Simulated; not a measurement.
**Rhombohedral A7 As, bulk modulus**

Reference value: 40.8 GPa (measured, copied from a table, unchecked, extrapolated to 0 K and zero-point effects removed; as tabulated in Lejaeghere et al. (2013), arXiv:1204.2733).

```json
[
 {"level (code)": "LDA", "value (GPa)": "___", "cell (Å³/atom)": "20.38"},
 {"level (code)": "PBE", "value (GPa)": "22.9", "cell (Å³/atom)": "22.79"},
 {"level (code)": "PBE-D3(BJ)", "value (GPa)": "48.8", "cell (Å³/atom)": "20.90"},
 {"level (code)": "r²SCAN-D4", "value (GPa)": "17.6", "cell (Å³/atom)": "22.12"},
 {"level (code)": "r²SCAN+rVV10", "value (GPa)": "24.1", "cell (Å³/atom)": "21.96"}
]
```

Task: Some entries are withheld; supply them.

Result: 
- LDA, value (GPa): 55.0

Errors against the reference: LDA +35 %, PBE -44 %, PBE-D3(BJ) +19.6 %, r²SCAN-D4 -57 %, r²SCAN+rVV10 -41 %.

Once the reference is moved by up to 10.0 % (a margin picked here for doubts on the reference and the settings) and values within 1.7 % count as equal, the nearest can be PBE-D3(BJ) (+19.6 %) or r²SCAN+rVV10 (-41 %). Among them r²SCAN-D4 (-57 %) misses by most.

LDA: LDA has no dispersion term either, though it tends to give short spacings of layers, chains or molecules. PBE: for a layered or molecular solid the relaxed cell lies over 5 % above the published volume, where the minimum can be shallow. PBE: the cell comes from a level without a dispersion term, which matters for the spacing of layers, chains or molecules. Each level is taken at its own relaxed cell. Cutoffs differ between the levels. The program's density-functional and Hartree–Fock values are scalar-relativistic unless marked +SOC, with PAW data made under PBE.

Differences are worked out from the printed values.
